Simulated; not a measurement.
# C2H3FO: a spread of methods and bases

How do the results and run time of C2H3FO respond when the settings are drawn wide?

Method: the settings change from run to run; program: unnamed code, Gaussian basis.

**1. The molecule**

An earlier PBE0-D4 in a triple-zeta def2 set relaxation fixed the geometry.

SMILES `O/C=C\F`, 7 atoms, charge 0, spin multiplicity 1.

Atoms are counted from 1 here; the program's logs count them from 0.

Bond lengths: O1–C2 1.349 Å, O1–H5 0.964 Å, C2–C3 1.324 Å, C2–H6 1.081 Å, C3–F4 1.351 Å, C3–H7 1.079 Å. Angles: C2–O1–H5 108.7°, O1–C2–C3 125.6°, O1–C2–H6 113.9°, C3–C2–H6 120.5°, C2–C3–F4 119.8°, C2–C3–H7 125.7°, F4–C3–H7 114.5°.

**2. BHLYP/cc-pVTZ-DK**

This run has D4 dispersion.

in.yaml reads:

```yaml
crystal:
  periodic: [false, false, false]
  atoms:
    - {symbol: O, position_ang: [-0.959414, 1.150227, -0.179608]}
    - {symbol: C, position_ang: [0.078034, 0.487071, 0.370381]}
    - {symbol: C, position_ang: [0.502510, -0.714321, 0.010654]}
    - {symbol: F, position_ang: [-0.122177, -1.376448, -0.987874]}
    - {symbol: H, position_ang: [-1.339548, 0.604116, -0.877221]}
    - {symbol: H, position_ang: [0.569306, 1.027425, 1.168011]}
    - {symbol: H, position_ang: [1.332489, -1.246072, 0.449857]}
basis:
  gaussian: {orbitals: cc-pVTZ-DK}
hamiltonian: {xc: {name: BHLYP}, dispersion: d4}
output: {forces: true}
```

The run is started by

```bash
$ dft run in.yaml --threads 2 --pin off --events-out ev --progress --plain --max-ram 4352MiB
```

Log:

```text
Functional definition: BHLYP
  name "BHLYP"
  cite "Becke, J. Chem. Phys. 98, 1372 (1993) doi:10.1063/1.464304"
  cite "Becke, Phys. Rev. A 38, 3098 (1988) doi:10.1103/PhysRevA.38.3098"
  cite "Lee, Yang & Parr, Phys. Rev. B 37, 785 (1988) doi:10.1103/PhysRevB.37.785"
  parameter a = 0.5
  exchange = (1 - a)*b88_x + a*exact_x
  correlation = lyp_c
932 factors; their error is unknown
mean field evaluation 1: about -6886.8494 eV, gradient 4.0e1 eV
mean field evaluation 2: about -6887.4347 eV, gradient 3.7e1 eV
mean field evaluation 4: about -6889.5685 eV, gradient 1.6e0 eV
mean field evaluation 8: about -6889.5740 eV, gradient 1.8e-2 eV
mean field evaluation 16: about -6889.5918 eV, gradient 7.9e-5 eV
mean field -6889.59175042 eV, -253.1878268948 hartree, gradient 1.5e-5 eV, S^2 0.000000; 0 other end points of the search recorded, 0 dependent functions left out
the calculation of the forces begins
reference -6889.59187390 eV, -253.1878314327 hartree; 16, 16 occupied and 146, 146 virtual orbitals, 932 factors
Total energy: -6889.68393450 eV, -253.1912145972 hartree
Relativity: scalar
Atom 0 at    -0.959414     1.150227    -0.179608 Å, force    -0.018063    -0.490994    -0.325441 eV/Å
Atom 1 at     0.078034     0.487071     0.370381 Å, force     0.246303    -0.366955    -0.001120 eV/Å
Atom 2 at     0.502510    -0.714321     0.010654 Å, force    -0.070578     0.346768     0.152136 eV/Å
Atom 3 at    -0.122177    -1.376448    -0.987874 Å, force     0.131589     0.168898     0.228836 eV/Å
Atom 4 at    -1.339548     0.604116    -0.877221 Å, force     0.187313     0.337796     0.386908 eV/Å
Atom 5 at     0.569306     1.027425     1.168011 Å, force    -0.167081    -0.191407    -0.276124 eV/Å
Atom 6 at     1.332489    -1.246072     0.449857 Å, force    -0.309483     0.195893    -0.165195 eV/Å
Dipole moment:     0.136552    -0.026835     0.110408 e Å
```

Run time: 2.6 s. Hardware: 2 threads of Arm Neoverse V1, shared host; peak memory 0.36 GiB.

Largest force 0.589 eV/Å, dipole 0.85 D.

**3. PBE/aug-cc-pVDZ**

Options: multiplicity 3, a point charge of 1.00 e beside it, D3(BJ) dispersion.

in.yaml, as its differences from that of step 2:

```diff
@@ -11,4 +11,5 @@
 basis:
-  gaussian: {orbitals: cc-pVTZ-DK}
-hamiltonian: {xc: {name: BHLYP}, dispersion: d4}
+  gaussian: {orbitals: aug-cc-pVDZ, point_charges: [{charge: 1.00, position_ang: [6.042, 0.272, 0.499]}]}
+magnetization: {spin_polarized: true, initial_magnetization: 2}
+hamiltonian: {xc: {name: PBE}, dispersion: d3bj}
 output: {forces: true}
```

Same command.

Log:

```text
Functional definition: PBE
  name "PBE"
  cite "Perdew, Burke & Ernzerhof, Phys. Rev. Lett. 77, 3865 (1996) doi:10.1103/PhysRevLett.77.3865"
  parent pbe
  parameter kappa = 0.804
  parameter beta = 0.06672455060314922
  exchange = pbe_x(kappa = kappa, mu = beta*pi^2/3)
  correlation = pbe_c(beta = beta)
1007 factors; their error is unknown
mean field evaluation 1: about -6865.6366 eV, gradient 4.3e1 eV
mean field evaluation 2: about -6844.6414 eV, gradient 7.7e1 eV
mean field evaluation 4: about -6874.9347 eV, gradient 6.0e0 eV
mean field evaluation 8: about -6874.9350 eV, gradient 3.7e0 eV
mean field evaluation 16: about -6875.0437 eV, gradient 1.8e-5 eV
mean field evaluation 32: about -6874.9324 eV, gradient 6.3e-2 eV
mean field -6875.04365413 eV, -252.6531942174 hartree, gradient 1.9e-5 eV, S^2 2.003862; 4 other end points of the search recorded, 0 dependent functions left out
the calculation of the forces begins
reference -6875.04371493 eV, -252.6531964518 hartree; 17, 15 occupied and 102, 104 virtual orbitals, 1007 factors
Total energy: -6875.13742180 eV, -252.6566401157 hartree
Atom 0 at    -0.959414     1.150227    -0.179608 Å, force     0.423968     0.287421     0.210063 eV/Å
Atom 1 at     0.078034     0.487071     0.370381 Å, force    -2.734683     7.160315     2.342893 eV/Å
Atom 2 at     0.502510    -0.714321     0.010654 Å, force     2.421664    -7.109380    -2.406083 eV/Å
Atom 3 at    -0.122177    -1.376448    -0.987874 Å, force    -0.179590     0.124112     0.097456 eV/Å
Atom 4 at    -1.339548     0.604116    -0.877221 Å, force    -0.492725    -0.431513    -0.667563 eV/Å
Atom 5 at     0.569306     1.027425     1.168011 Å, force     0.075692     0.242828     0.404850 eV/Å
Atom 6 at     1.332489    -1.246072     0.449857 Å, force     0.667626    -0.172916     0.032217 eV/Å
Dipole moment:    -0.983776     0.252238    -0.185844 e Å
```

It took 8 s on 2 threads of Arm Neoverse V1, shared host; peak memory 0.36 GiB.

Largest force 8.015 eV/Å, dipole 4.96 D, ⟨S²⟩ 2.004.

**4. PBE-QIDH/def2-TZVPP**

This run has the search for lower states set to full.

in.yaml, as its differences from that of step 3:

```diff
@@ -11,5 +11,5 @@
 basis:
-  gaussian: {orbitals: aug-cc-pVDZ, point_charges: [{charge: 1.00, position_ang: [6.042, 0.272, 0.499]}]}
-magnetization: {spin_polarized: true, initial_magnetization: 2}
-hamiltonian: {xc: {name: PBE}, dispersion: d3bj}
+  gaussian: {orbitals: def2-TZVPP}
+hamiltonian: {xc: {name: PBE-QIDH}}
+scf: {lower_state_search: full}
 output: {forces: true}
```

Same command.

Log:

```text
Functional definition: PBE-QIDH
  name "PBE-QIDH"
  cite "Brémond, Sancho-García, Pérez-Jiménez & Adamo, J. Chem. Phys. 141, 031101 (2014) doi:10.1063/1.4890314"
  cite "Perdew, Burke & Ernzerhof, Phys. Rev. Lett. 77, 3865 (1996) doi:10.1103/PhysRevLett.77.3865"
  parameter a = 3^(-1/3)
  parameter c = 1/3
  exchange = (1 - a)*pbe_x + a*exact_x
  correlation = (1 - c)*pbe_c + c*(mp2_os + mp2_ss)
1038 factors; integrals over basis functions are off by at most 1.1e-3 eV
mean field evaluation 1: about -6869.9986 eV, gradient 3.4e1 eV
mean field evaluation 2: about -6870.0016 eV, gradient 3.4e1 eV
mean field evaluation 4: about -6872.1298 eV, gradient 4.4e0 eV
mean field evaluation 8: about -6872.1684 eV, gradient 7.7e-2 eV
mean field evaluation 16: about -6872.1684 eV, gradient 3.8e-5 eV
mean field -6872.16844495 eV, -252.5475322287 hartree, gradient 1.2e-6 eV, S^2 0.000000; 0 other end points of the search recorded, 0 dependent functions left out
4 core orbitals not correlated: weight in the atoms' cores, before any rotation towards them, 1.000 or more for the frozen orbitals, at most 0.000 for the correlated occupied ones
reference -6872.16845358 eV, -252.5475325461 hartree; 12, 12 occupied and 150, 150 virtual orbitals, 1038 factors
second order -24.49357077 eV of doubles, -0.00000000 eV of singles
the calculation of the forces begins
Total energy: -6880.33297717 eV, -252.8475732539 hartree
Atom 0 at    -0.959414     1.150227    -0.179608 Å, force    -0.028027    -0.280803    -0.202584 eV/Å
Atom 1 at     0.078034     0.487071     0.370381 Å, force     0.036528    -0.006989     0.029678 eV/Å
Atom 2 at     0.502510    -0.714321     0.010654 Å, force    -0.032215    -0.065310    -0.071183 eV/Å
Atom 3 at    -0.122177    -1.376448    -0.987874 Å, force     0.123438     0.166920     0.219995 eV/Å
Atom 4 at    -1.339548     0.604116    -0.877221 Å, force     0.164804     0.184858     0.269780 eV/Å
Atom 5 at     0.569306     1.027425     1.168011 Å, force    -0.089349    -0.124372    -0.161525 eV/Å
Atom 6 at     1.332489    -1.246072     0.449857 Å, force    -0.175178     0.125696    -0.084163 eV/Å
Dipole moment:     0.130332    -0.034321     0.099903 e Å
```

Wall time 9 s (2 threads of Arm Neoverse V1, shared host); peak memory 0.52 GiB.

Largest force 0.366 eV/Å, dipole 0.81 D.

**5. revPBE0/def2-SVPD**

Options: charge -1, multiplicity 2, a grid of angular degree 11, D4 dispersion.

in.yaml, as its differences from that of step 4:

```diff
@@ -11,5 +11,6 @@
 basis:
-  gaussian: {orbitals: def2-TZVPP}
-hamiltonian: {xc: {name: PBE-QIDH}}
-scf: {lower_state_search: full}
+  gaussian: {orbitals: def2-SVPD, final_grid: {core_spheres: 5, valence_spheres: 4, degree: 11}}
+total_charge: -1
+magnetization: {spin_polarized: true, initial_magnetization: 1}
+hamiltonian: {xc: {name: revPBE0}, dispersion: d4}
 output: {forces: true}
```

The command is unchanged.

Log:

```text
Functional definition: revPBE0
  name "revPBE0"
  cite "Zhang & Yang, Phys. Rev. Lett. 80, 890 (1998) doi:10.1103/PhysRevLett.80.890"
  cite "Adamo & Barone, J. Chem. Phys. 110, 6158 (1999) doi:10.1063/1.478522"
  cite "Perdew, Burke & Ernzerhof, Phys. Rev. Lett. 77, 3865 (1996) doi:10.1103/PhysRevLett.77.3865"
  parameter a = 0.25
  parameter kappa = 1.245
  parameter beta = 0.06672455060314922
  exchange = (1 - a)*pbe_x(kappa = kappa, mu = beta*pi^2/3) + a*exact_x
  correlation = pbe_c(beta = beta)
900 factors; their error is unknown
mean field evaluation 1: about -6873.9862 eV, gradient 2.2e1 eV
mean field evaluation 2: about -6872.0418 eV, gradient 3.3e1 eV
mean field evaluation 4: about -6875.9153 eV, gradient 3.0e0 eV
mean field evaluation 8: about -6875.9665 eV, gradient 1.3e-1 eV
mean field evaluation 16: about -6875.9723 eV, gradient 1.4e-2 eV
mean field evaluation 32: about -6875.9723 eV, gradient 7.6e-5 eV
mean field -6875.97228013 eV, -252.6873205935 hartree, gradient 1.4e-5 eV, S^2 0.750242; 7 other end points of the search recorded, 0 dependent functions left out
the calculation of the forces begins
reference -6875.97231418 eV, -252.6873218447 hartree; 17, 16 occupied and 93, 94 virtual orbitals, 900 factors
Total energy: -6876.23983828 eV, -252.6971531740 hartree
Atom 0 at    -0.959414     1.150227    -0.179608 Å, force     0.222607     0.839809     0.735480 eV/Å
Atom 1 at     0.078034     0.487071     0.370381 Å, force    -0.121617    -0.080626    -0.164022 eV/Å
Atom 2 at     0.502510    -0.714321     0.010654 Å, force     0.001407     0.137098     0.087457 eV/Å
Atom 3 at    -0.122177    -1.376448    -0.987874 Å, force    -0.052149    -0.618379    -0.437424 eV/Å
Atom 4 at    -1.339548     0.604116    -0.877221 Å, force    -0.589679    -0.329083    -0.756451 eV/Å
Atom 5 at     0.569306     1.027425     1.168011 Å, force     0.236124     0.085748     0.273944 eV/Å
Atom 6 at     1.332489    -1.246072     0.449857 Å, force     0.303307    -0.034567     0.261015 eV/Å
Dipole moment:     0.549318    -0.167686     0.406531 e Å
```

Run time: 3.7 s. Hardware: 2 threads of Arm Neoverse V1, shared host; peak memory 0.36 GiB.

Largest force 1.138 eV/Å, ⟨S²⟩ 0.750.

**6. rPW86-PBE/aug-pcseg-2**

Options: coordinates scaled by 1.05, a point charge of 0.50 e beside it, D3(BJ) with three-body dispersion.

in.yaml reads:

```yaml
crystal:
  periodic: [false, false, false]
  atoms:
    - {symbol: O, position_ang: [-1.007385, 1.207738, -0.188589]}
    - {symbol: C, position_ang: [0.081936, 0.511424, 0.388900]}
    - {symbol: C, position_ang: [0.527636, -0.750037, 0.011187]}
    - {symbol: F, position_ang: [-0.128285, -1.445270, -1.037268]}
    - {symbol: H, position_ang: [-1.406525, 0.634322, -0.921082]}
    - {symbol: H, position_ang: [0.597772, 1.078796, 1.226411]}
    - {symbol: H, position_ang: [1.399114, -1.308375, 0.472350]}
basis:
  gaussian: {orbitals: aug-pcseg-2, point_charges: [{charge: 0.50, position_ang: [5.567, 0.640, -0.309]}]}
hamiltonian: {xc: {name: rPW86-PBE}, dispersion: d3bjatm}
output: {forces: true}
```

Same command.

Log:

```text
Functional definition: rPW86-PBE
  name "rPW86-PBE"
  cite "Murray, Lee & Langreth, J. Chem. Theory Comput. 5, 2754 (2009) doi:10.1021/ct900365q"
  cite "Perdew, Burke & Ernzerhof, Phys. Rev. Lett. 77, 3865 (1996) doi:10.1103/PhysRevLett.77.3865"
  parent pbe
  exchange = rpw86_x
  correlation = pbe_c
981 factors; their error is unknown
mean field evaluation 1: about -6894.2913 eV, gradient 5.9e1 eV
mean field evaluation 2: about -6876.2861 eV, gradient 1.1e2 eV
mean field evaluation 4: about -6901.1990 eV, gradient 1.2e1 eV
mean field evaluation 8: about -6901.5155 eV, gradient 2.4e-1 eV
mean field evaluation 16: about -6901.4721 eV, gradient 5.6e-4 eV
mean field -6901.47209531 eV, -253.6244215169 hartree, gradient 8.2e-6 eV, S^2 0.000000; 0 other end points of the search recorded, 0 dependent functions left out
the calculation of the forces begins
reference -6901.47223906 eV, -253.6244267995 hartree; 16, 16 occupied and 237, 237 virtual orbitals, 981 factors
Total energy: -6901.56288196 eV, -253.6277578645 hartree
Atom 0 at    -1.007385     1.207738    -0.188589 Å, force     0.767142    -1.593041    -0.308668 eV/Å
Atom 1 at     0.081936     0.511424     0.388900 Å, force     0.189962    -1.044753    -0.519060 eV/Å
Atom 2 at     0.527636    -0.750037     0.011187 Å, force    -0.269595     1.182109     0.412784 eV/Å
Atom 3 at    -0.128285    -1.445270    -1.037268 Å, force     0.660471     0.743830     1.071728 eV/Å
Atom 4 at    -1.406525     0.634322    -0.921082 Å, force     0.724097     0.759256     1.179438 eV/Å
Atom 5 at     0.597772     1.078796     1.226411 Å, force    -0.800407    -0.741059    -1.162384 eV/Å
Atom 6 at     1.399114    -1.308375     0.472350 Å, force    -1.269836     0.688792    -0.659701 eV/Å
Dipole moment:     0.051907    -0.008778     0.116205 e Å
```

Run time: 10 s. Hardware: 2 threads of Arm Neoverse V1, shared host; peak memory 0.36 GiB.

Largest force 1.795 eV/Å, dipole 0.61 D.

[end of part 1 of 2]
